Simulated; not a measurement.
System: rutile MnF2. Method: PBEsol (PAW).

Numerical settings: plane-wave cutoff 500 eV, 8×8×12 k mesh (along the axes of the cell as run), Fermi–Dirac smearing 0.05 eV, magnetic order afm, spin-polarised with opposed moments, scalar-relativistic PAW data made under PBE.

Cell (relaxed at this level):

```yaml
crystal:
  lattice:
    - [4.85488, 0.00000, 0.00000]
    - [0.00000, 4.85488, 0.00000]
    - [0.00000, 0.00000, 3.27193]
  atoms:
    - { symbol: Mn, position: [0.00000, 0.00000, 0.00000] }
    - { symbol: Mn, position: [0.50000, 0.50000, 0.50000] }
    - { symbol: F, position: [0.30314, 0.30314, 0.00000] }
    - { symbol: F, position: [0.69686, 0.69686, 0.00000] }
    - { symbol: F, position: [0.19686, 0.80314, 0.50000] }
    - { symbol: F, position: [0.80314, 0.19686, 0.50000] }
```

### Question
Estimate the magnetic moment (largest site, within a sphere) and band gap that the calculation returns.

### Answer

- magnetic moment (largest site, within a sphere) = 4.10 μB
- band gap = 2.04 eV (on the SCF k mesh)

Measured, for comparison: band gap 9.9 eV (temperature not stated, no zero-point or thermal correction, the source doubts the polymorph; as tabulated in Das and Bazhirov (2019), arXiv:1808.05325). Computed (rounded) less measured: band gap -7.86 eV.

Moments are spin moments.

The computed numbers hold no vibrational or temperature effects.
